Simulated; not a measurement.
# BPH₃+ (singlet): one geometry, many settings

What do other methods and options give for BPH₃+ (singlet) at this geometry, and how long do they take?

Program: an electronic-structure code, Gaussian basis. Level of theory: the settings change from run to run. These are calculated values, not measurements.

16 further runs of the same task are left out: 1 for a mislabelled method, 4 that didn't finish, 11 set aside as unsound or not needed.

### 1 The system

The geometry is a PBE0/def2-TZVP stationary point (not a proven minimum) of the parent state, kept for this charge and spin.

5 atoms, charge 1, spin multiplicity 1.

Atoms are counted from 1 here; the program's logs count them from 0.

Bond lengths: B1–P2 1.877 Å, B1–H3 1.197 Å, B1–H4 1.196 Å, P2–H5 1.425 Å. Angles: P2–B1–H3 119.6°, P2–B1–H4 120.8°, H3–B1–H4 119.3°, B1–P2–H5 96.1°.

Geometry (Å):

```xyz
5
charge 1, multiplicity 1
B     0.0288    0.0502    1.3153
P    -0.0263   -0.0626   -0.5578
H    -0.3421    1.0499    1.8592
H     0.3292   -0.8995    1.9766
H     0.5114    1.2339   -0.8022
```

### 2 BCCD on RHF/6-31G*

The input, in.yaml:

```yaml
crystal:
  periodic: [false, false, false]
  atoms:
    - {symbol: B, position_ang: [0.028762, 0.050179, 1.315346]}
    - {symbol: P, position_ang: [-0.026262, -0.062559, -0.557827]}
    - {symbol: H, position_ang: [-0.342109, 1.049875, 1.859223]}
    - {symbol: H, position_ang: [0.329247, -0.899526, 1.976629]}
    - {symbol: H, position_ang: [0.511406, 1.233857, -0.802151]}
basis:
  gaussian: {orbitals: "6-31G*"}
total_charge: 1
magnetization: {spin_polarized: false}
correlation: {method: bccd, electrons: outside_noble_gas}
```

The run is started by

```sh
> dft run in.yaml --threads 1 --pin off --events-out ev --progress --plain --max-ram 2393MiB
```

Log (excerpt; [...] marks lines left out):

```text
Functional definition: HF
  name "HF"
  cite "Fock, Z. Phys. 61, 126 (1930) doi:10.1007/BF01340294"
  parent pbe
[...]
402 factors; integrals over basis functions are off by at most 8.4e-4 eV
[...]
mean field -9980.22959477 eV, -366.7666727652 hartree, gradient 4.6e-6 eV, S^2 0.000000; 0 other end points of the search recorded, 0 dependent functions left out; unrestricted orbitals would lower it
6 core orbitals not correlated: weight in the atoms' cores, before any rotation towards them, 1.000 or more for the frozen orbitals, at most 0.000 for the correlated occupied ones
reference -9980.22959477 eV, -366.7666727652 hartree; 5, 5 occupied and 29, 29 virtual orbitals, 402 factors
second order -4.10147309 eV of doubles, -0.00000000 eV of singles
cycle   1  -4.83856452 eV  change   -7.4e-1 eV  update   7.6e-2
[...]
cycle  14  -5.16929061 eV  change    1.2e-5 eV  update   7.9e-6
Total energy: -9985.39888538 eV, -366.9566406914 hartree
```

It took 0.36 s on 1 thread of Intel Xeon Platinum 8488C, shared host.

From the report: correlation -5.1693 eV; largest double amplitude 0.09.

### 3 HF/def2-SVP

Edit in.yaml of step 2 so:

```diff
@@ -9,5 +9,6 @@
 basis:
-  gaussian: {orbitals: "6-31G*"}
+  gaussian: {orbitals: def2-SVP}
 total_charge: 1
-magnetization: {spin_polarized: false}
-correlation: {method: bccd, electrons: outside_noble_gas}
+magnetization: {spin_polarized: true, initial_magnetization: 0}
+hamiltonian: {xc: hf}
+output: {forces: true, orbitals: {seedname: orbitals}}
```

The command is unchanged.

Log (excerpt; [...] marks lines left out):

```text
Functional definition: HF
  name "HF"
  cite "Fock, Z. Phys. 61, 126 (1930) doi:10.1007/BF01340294"
  parent pbe
[...]
459 factors; integrals over basis functions are off by at most 1.3e-3 eV
[...]
mean field -9977.49968654 eV, -366.6663504881 hartree, gradient 1.5e-5 eV, S^2 0.589024; 3 other end points of the search recorded, 0 dependent functions left out
[...]
reference -9977.49968654 eV, -366.6663504881 hartree; 11, 11 occupied and 36, 36 virtual orbitals, 459 factors
Total energy: -9977.49968654 eV, -366.6663504881 hartree
Atom 0 at     0.028762     0.050179     1.315346 Å, force    -0.249162    -0.582942     2.404353 eV/Å
Atom 1 at    -0.026262    -0.062559    -0.557827 Å, force    -0.144666     0.879317    -1.244813 eV/Å
Atom 2 at    -0.342109     1.049875     1.859223 Å, force    -0.180350     0.021443    -0.441667 eV/Å
Atom 3 at     0.329247    -0.899526     1.976629 Å, force     0.352134     0.141917    -0.273186 eV/Å
Atom 4 at     0.511406     1.233857    -0.802151 Å, force     0.222043    -0.459735    -0.444686 eV/Å
Dipole moment:     0.086794     0.114597    -0.077166 e Å
```

Run time: 0.42 s. Hardware: 1 thread of Intel Xeon Platinum 8488C, shared host.

From the report: ⟨S²⟩ of the determinant 0.589 (pure singlet: 0.00). The determinant is far from a pure spin state, so its energy mixes those of several spin states (harmless only where they are near-degenerate, as at dissociation).

### 4 HF/def2-mTZVP

Edit in.yaml of step 3 so:

```diff
@@ -9,3 +9,3 @@
 basis:
-  gaussian: {orbitals: def2-SVP}
+  gaussian: {orbitals: def2-mTZVP}
 total_charge: 1
```

The command is unchanged.

Log (excerpt; [...] marks lines left out):

```text
Functional definition: HF
  name "HF"
  cite "Fock, Z. Phys. 61, 126 (1930) doi:10.1007/BF01340294"
  parent pbe
[...]
458 factors; integrals over basis functions are off by at most 1.2e-3 eV
[...]
mean field -9981.11197250 eV, -366.7990995486 hartree, gradient 1.9e-5 eV, S^2 0.578919; 3 other end points of the search recorded, 0 dependent functions left out
[...]
reference -9981.11197250 eV, -366.7990995486 hartree; 11, 11 occupied and 39, 39 virtual orbitals, 458 factors
Total energy: -9981.11197250 eV, -366.7990995486 hartree
Atom 0 at     0.028762     0.050179     1.315346 Å, force    -0.276471    -0.543654     2.700579 eV/Å
Atom 1 at    -0.026262    -0.062559    -0.557827 Å, force    -0.088530     0.980086    -1.256504 eV/Å
Atom 2 at    -0.342109     1.049875     1.859223 Å, force    -0.062400    -0.272965    -0.587941 eV/Å
Atom 3 at     0.329247    -0.899526     1.976629 Å, force     0.263845     0.427032    -0.472458 eV/Å
Atom 4 at     0.511406     1.233857    -0.802151 Å, force     0.163556    -0.590500    -0.383675 eV/Å
Dipole moment:     0.081901     0.099995    -0.103761 e Å
```

It took 0.51 s on 1 thread of Intel Xeon Platinum 8488C, shared host.

From the report: ⟨S²⟩ of the determinant 0.579 (pure singlet: 0.00). The determinant is far from a pure spin state, so its energy mixes those of several spin states (harmless only where they are near-degenerate, as at dissociation).

### 5 BCCD(T) on UHF/cc-pVDZ

Edit in.yaml of step 4 so:

```diff
@@ -9,6 +9,5 @@
 basis:
-  gaussian: {orbitals: def2-mTZVP}
+  gaussian: {orbitals: cc-pVDZ}
 total_charge: 1
 magnetization: {spin_polarized: true, initial_magnetization: 0}
-hamiltonian: {xc: hf}
-output: {forces: true, orbitals: {seedname: orbitals}}
+correlation: {method: bccd_t, electrons: outside_noble_gas}
```

Launched as before.

Log (excerpt; [...] marks lines left out):

```text
Functional definition: HF
  name "HF"
  cite "Fock, Z. Phys. 61, 126 (1930) doi:10.1007/BF01340294"
  parent pbe
[...]
454 factors; integrals over basis functions are off by at most 1.0e-3 eV
[...]
mean field -9981.05867030 eV, -366.7971407288 hartree, gradient 3.7e-6 eV, S^2 0.592263; 3 other end points of the search recorded, 0 dependent functions left out
6 core orbitals not correlated: weight in the atoms' cores, before any rotation towards them, 1.000 or more for the frozen orbitals, at most 0.000 for the correlated occupied ones
reference -9981.05867030 eV, -366.7971407288 hartree; 5, 5 occupied and 36, 36 virtual orbitals, 454 factors
second order -4.29615337 eV of doubles, -0.00000000 eV of singles
cycle   1  -5.09835284 eV  change   -8.0e-1 eV  update   7.2e-2
[...]
cycle  22  -5.57192988 eV  change    2.9e-6 eV  update   7.6e-6
perturbative correction -0.16326767 eV, -0.0059999762 hartree
Total energy: -9986.79386785 eV, -367.0079053515 hartree
```

Run time: 2 s. Hardware: 1 thread of Intel Xeon Platinum 8488C, shared host.

From the report: ⟨S²⟩ of the determinant 0.592 (pure singlet: 0.00); correlation -5.7352 eV; largest double amplitude 0.09. The determinant is far from a pure spin state, so its energy mixes those of several spin states (harmless only where they are near-degenerate, as at dissociation).

### 6 The runs in one table

Where basis and cores are those of an earlier RCCSDT(Q)/cc-pVDZ run (-9986.8361 eV), and the state is the same kind, the miss against it is given.

```tsv
level	correlated	functions	energy (eV)	from RCCSDT(Q) (meV)	time
BCCD on RHF/6-31G*	outside noble gas	40	-9985.3989		0.36 s
HF/def2-SVP		47	-9977.4997		0.42 s
HF/def2-mTZVP		50	-9981.1120		0.51 s
BCCD(T) on UHF/cc-pVDZ	outside noble gas	47	-9986.7939	42.2	2 s
```

### 7 What came out

| quantity | value |
| --- | --- |
| runs | 4 |
| quickest | BCCD on RHF/6-31G*, 0.36 s |
| slowest | BCCD(T) on UHF/cc-pVDZ, 2 s |

What this shows: Total energies in different bases, with other cores or another treatment of relativity can't be set against each other. BCCD(T) on UHF/cc-pVDZ took 6 times as long as BCCD on RHF/6-31G*; the jobs differ in more than the method.
